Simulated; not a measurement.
With PBE in a plane-wave PAW code, BiClO in the tetragonal phase (P4/nmm; Bi on 2c, Cl on 2c, O on 2b) relaxes to a = 3.909 Å, c = 8.169 Å. O has 4 nearest neighbours from 2.34 Å (tetrahedral). Its formation energy from the elements is -1.24 eV/atom, with no fitted shifts.

The Kohn–Sham gap is 2.62 eV (indirect). The valence maximum lies on the Z–R line, 83 % of the way from Z and the conduction minimum at Z. Electrons at the band edge weigh 0.28, 0.28, 1.9 mₑ (principal values). The hole mass is 0.65, 1.0, 4.3 mₑ (principal values).

Measured, for comparison: gap (eV) 3.32 [optical gap; temperature not stated; as given in Zhao Ran, Xinjiang Wang, Yuwei Li et al., npj Computational Materials (2018), arXiv:1808.07618] against 2.62 (no spin–orbit coupling); ΔH_f (eV/atom) -1.27 [room temperature; 298 K; as given in CRC Handbook of Chemistry and Physics, Standard Thermodynamic Properties of Chemical Substances] against -1.24. The calculation is for a static lattice.

The workflow started from an entry of the Crystallography Open Database (COD, 293 K). Whether it is the stable phase at ambient conditions was not checked. The PBE relaxation kept the symmetry of its start; whether a distortion lowers the energy is not shown. A crystal of weakly bound layers computed without a dispersion correction: the cell and the soft elastic constants depend strongly on that. The references are the lowest solids computed at this level, not always the standard phases (solids in place of the gases). Scalar-relativistic: spin–orbit coupling is off unless named, which matters more the heavier the elements.

Potentials: the later of the program's two PAW sets.
